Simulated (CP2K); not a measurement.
# H2S (SMILES S) at SVWN5/aug-cc-pVTZ

Aim: the energy change on altering one bond length of H2S at SVWN5/aug-cc-pVTZ, from 2 runs. 

The calculation is run with CP2K 2026.2.

2 further runs of the same task are left out: 1 that didn't finish, 1 set aside as unsound or not needed.

**The experiment to reproduce.**

From NIST CCCBDB, for the gas: dipole moment 0.97 D.

The runs below are set against these values where they give the same quantity.

**1. Starting point**

H2S: 3 atoms, total charge 0, spin state singlet. As SMILES, `S`. Geometry: relaxed at PBE0-D4/def2-TZVP.

Bond lengths: S1–H2 1.341 Å, S1–H3 1.341 Å. Angles: H2–S1–H3 92.3°.

**2. A single-point energy at SVWN5/aug-cc-pVTZ**

Contents of job.inp:

```
&GLOBAL
  PROJECT_NAME job
  RUN_TYPE ENERGY
  PRINT_LEVEL MEDIUM
&END GLOBAL

&FORCE_EVAL
  METHOD Quickstep
  &DFT
    BASIS_SET_FILE_NAME ./aug_cc_pvtz.basis
    POTENTIAL_FILE_NAME POTENTIAL
    &QS
      METHOD GAPW
      EPS_DEFAULT 1.0E-10
    &END QS
    &MGRID
      CUTOFF 280
      REL_CUTOFF 50
      NGRIDS 4
    &END MGRID
    &POISSON
      PERIODIC NONE
      POISSON_SOLVER MULTIPOLE
    &END POISSON
    &SCF
      SCF_GUESS ATOMIC
      EPS_SCF 1.0E-07
      MAX_SCF 80
      ADDED_MOS 3
      &DIAGONALIZATION
        ALGORITHM STANDARD
      &END DIAGONALIZATION
      &MIXING
        METHOD PULAY_MIXING
        ALPHA 0.3
        NBUFFER 4
      &END MIXING
    &END SCF
    &XC
      &XC_FUNCTIONAL
        &LDA_X
        &END LDA_X
        &LDA_C_VWN
        &END LDA_C_VWN
      &END XC_FUNCTIONAL
    &END XC
    &PRINT
      &MOMENTS
        PERIODIC F
        REFERENCE COM
        MAX_MOMENT 1
      &END MOMENTS
      &MO ON
        ENERGIES T
        OCCUPATION_NUMBERS T
        NDIGITS 6
        &EACH
          QS_SCF 0
        &END EACH
        ADD_LAST NUMERIC
      &END MO
      &LOWDIN ON
      &END LOWDIN
      &HIRSHFELD OFF
      &END HIRSHFELD
    &END PRINT
  &END DFT
  &SUBSYS
    &CELL
      ABC 9.7 10.3 9.3
      PERIODIC NONE
    &END CELL
    &COORD
      S      0.495500    -0.280600     0.243900
      H      0.097900     0.997700     0.162400
      H     -0.593400    -0.717100    -0.406300
    &END COORD
    &TOPOLOGY
      &CENTER_COORDINATES
      &END CENTER_COORDINATES
    &END TOPOLOGY
    &KIND S
      BASIS_SET aug-cc-pVTZ
      POTENTIAL ALL
      LEBEDEV_GRID 194
      RADIAL_GRID 100
    &END KIND
    &KIND H
      BASIS_SET aug-cc-pVTZ
      POTENTIAL ALL
      LEBEDEV_GRID 194
      RADIAL_GRID 100
    &END KIND
  &END SUBSYS
&END FORCE_EVAL
```

The run is started by

```
$ OMP_NUM_THREADS=1 cp2k.psmp job.inp > job.out
```

Output:

```text
CP2K| version string:                                       CP2K version 2026.2
[...]
 GLOBAL| Method name                                                        CP2K
[...]
 GLOBAL| Run type                                                         ENERGY
[...]
 DFT| Spin restricted Kohn-Sham (RKS) calculation                            RKS
 DFT| Multiplicity                                                             1
[...]
 DFT| Charge                                                                   0
[...]
 FUNCTIONAL| LDA_X:
[...]
 FUNCTIONAL| LDA_C_VWN:
[...]
 QS| Method:                                                                GAPW
[...]
 QS| Density cutoff [a.u.]:                                                140.0
[...]
 QS| Relative density cutoff [a.u.]:                                        25.0
[...]
                             - Atoms:                                          3
[...]
                             - Spherical basis functions:                     96
[...]
 Number of electrons:                                                         18
[...]
     1 NoMix/Diag. 0.30E+00    0.4     0.96934632      -398.0576662416 -3.98E+02
[...]
    26 Pulay/Diag. 0.30E+00    0.5     0.00000007      -398.0178469053  8.32E-08
  *** SCF run converged in    26 steps ***
[...]
  Overlap energy of the core charge distribution:               0.00000064154577
  Self energy of the core charge distribution:               -174.76444004657884
  Core Hamiltonian energy:                                   -227.28642501649105
  Hartree energy:                                              40.91616897009851
  Exchange-correlation energy:                                 -4.04971234294980
[...]
                     Mulliken Population Analysis
 #  Atom  Element  Kind  Atomic population                           Net charge
       1     S        1         16.280752                             -0.280752
       2     H        2          0.860011                              0.139989
       3     H        2          0.859237                              0.140763
 # Total charge                             18.000000                 -0.000000
[...]
  Dipole moment [Debye]
    X= -0.8462475E+00 Y=  0.4777348E+00 Z= -0.4179103E+00  Total=      1.0578348
 ENERGY| Total FORCE_EVAL ( QS ) energy [hartree]           -398.017846905254373
[...]
```

Wall time 13 s (1 thread of Arm Neoverse V2, shared host); peak memory 0.66 GiB.

**3. The distorted shape**

Contents of run.inp:

```
&FORCE_EVAL
  METHOD Quickstep
  &DFT
    BASIS_SET_FILE_NAME ./aug_cc_pvtz.basis
    POTENTIAL_FILE_NAME POTENTIAL
    ! Quickstep
    &QS
      METHOD GAPW
      EPS_DEFAULT 1.0E-10
    &END QS
    &MGRID
      CUTOFF 280
      REL_CUTOFF 50
      NGRIDS 4
    &END MGRID
    &POISSON
      PERIODIC NONE
      POISSON_SOLVER MULTIPOLE
    &END POISSON
    ! SCF settings
    &SCF
      SCF_GUESS ATOMIC
      EPS_SCF 1.0E-06
      MAX_SCF 50
      &OT
        MINIMIZER DIIS
        PRECONDITIONER FULL_ALL
      &END OT
      &OUTER_SCF
        EPS_SCF 1.0E-06
        MAX_SCF 5
      &END OUTER_SCF
    &END SCF
    ! exchange and correlation
    &XC
      &XC_FUNCTIONAL
        &LDA_X
        &END LDA_X
        &LDA_C_VWN
        &END LDA_C_VWN
      &END XC_FUNCTIONAL
    &END XC
    &PRINT
      &MOMENTS
        PERIODIC F
        REFERENCE COM
        MAX_MOMENT 1
      &END MOMENTS
      &MO_CUBES
        NLUMO 3
        NHOMO -1
        WRITE_CUBE F
      &END MO_CUBES
      &LOWDIN ON
      &END LOWDIN
      &HIRSHFELD OFF
      &END HIRSHFELD
      &MO_MOLDEN ON
        NDIGITS 8
        NLUMO 3
      &END MO_MOLDEN
    &END PRINT
  &END DFT
  ! structure
  &SUBSYS
    ! box in angstrom
    &CELL
      ABC 10 10.4 9.4
      PERIODIC NONE
    &END CELL
    &COORD
      S      0.822132    -0.149665     0.438938
      H      0.424532     1.128635     0.357438
      H     -0.593400    -0.717100    -0.406300
    &END COORD
    &TOPOLOGY
      &CENTER_COORDINATES
      &END CENTER_COORDINATES
    &END TOPOLOGY
    &KIND S
      BASIS_SET aug-cc-pVTZ
      POTENTIAL ALL
      LEBEDEV_GRID 194
      RADIAL_GRID 100
    &END KIND
    &KIND H
      BASIS_SET aug-cc-pVTZ
      POTENTIAL ALL
      LEBEDEV_GRID 194
      RADIAL_GRID 100
    &END KIND
  &END SUBSYS
&END FORCE_EVAL
&GLOBAL
  PROJECT_NAME run
  RUN_TYPE ENERGY
  PRINT_LEVEL MEDIUM
&END GLOBAL
```

The run is started by

```
$ OMP_NUM_THREADS=1 cp2k.psmp run.inp > run.out
```

Output:

```text
CP2K| version string:                                       CP2K version 2026.2
[...]
 GLOBAL| Method name                                                        CP2K
[...]
 GLOBAL| Run type                                                         ENERGY
[...]
 DFT| Spin restricted Kohn-Sham (RKS) calculation                            RKS
 DFT| Multiplicity                                                             1
[...]
 DFT| Charge                                                                   0
[...]
 FUNCTIONAL| LDA_X:
[...]
 FUNCTIONAL| LDA_C_VWN:
[...]
 QS| Method:                                                                GAPW
[...]
 QS| Density cutoff [a.u.]:                                                140.0
[...]
 QS| Relative density cutoff [a.u.]:                                        25.0
[...]
                             - Atoms:                                          3
[...]
                             - Spherical basis functions:                     96
[...]
 Number of electrons:                                                         18
[...]
     1 OT DIIS     0.15E+00    0.5     0.25961535      -391.4422768348 -3.91E+02
[...]
    47 OT DIIS     0.15E+00    0.5     0.00000094      -397.9801465595 -8.47E-10
  *** SCF run converged in    47 steps ***
[...]
  Overlap energy of the core charge distribution:               0.00000032108512
  Self energy of the core charge distribution:               -174.76444004657884
  Core Hamiltonian energy:                                   -227.47692701954799
  Hartree energy:                                              41.09005287121647
  Exchange-correlation energy:                                 -3.96340362594575
[...]
 WARNING : did not converge in ot_eigensolver
 number of iterations          299  exceeded maximum
 current gradient / target gradient   3.7865418514388690E-004  /    1.0000000000000001E-005
[...]
                     Mulliken Population Analysis
 #  Atom  Element  Kind  Atomic population                           Net charge
       1     S        1         16.271337                             -0.271337
       2     H        2          0.865535                              0.134465
       3     H        2          0.863128                              0.136872
 # Total charge                             18.000000                 -0.000000
[...]
  Dipole moment [Debye]
    X= -0.8770332E+00 Y=  0.4507748E+00 Z= -0.4384648E+00  Total=      1.0791833
[...]
 WARNING : did not converge in ot_eigensolver
 number of iterations          299  exceeded maximum
 current gradient / target gradient   3.7865418510944819E-004  /    1.0000000000000001E-005
[...]
 HOMO - LUMO gap [eV] :    3.468138
 ENERGY| Total FORCE_EVAL ( QS ) energy [hartree]           -397.980146559499303
[...]
```

Run time: 26 s. Hardware: 1 thread of Arm Neoverse V2, shared host; peak memory 0.52 GiB.

**4. Summary of results**

At SVWN5/aug-cc-pVTZ:

| quantity | value |
| --- | --- |
| first shape: total energy | -398.01785 Eh |
| first shape: dipole moment | 1.06 D |
| first shape: HOMO energy | -6.38 eV |
| first shape: LUMO energy | -0.88 eV |
| first shape: HOMO–LUMO gap | 5.50 eV |
| distorted shape: total energy | -397.98015 Eh |
| distorted shape: dipole moment | 1.08 D |
| distorted shape: HOMO energy | -6.31 eV |
| distorted shape: LUMO energy | -2.84 eV |
| distorted shape: HOMO–LUMO gap | 3.47 eV |
| energy change with the S1–H3 bond stretched from 1.341 to 1.744 Å | 1.026 eV |

In words: With the S1–H3 bond stretched from 1.341 to 1.744 Å the energy rises by 1.03 eV (24 kcal/mol). The first shape isn't relaxed at this level, so the change isn't measured from a minimum. Experiment gives 0.97 D for the dipole moment (NIST CCCBDB), so the computed value is 0.09 D (9 %) too high.
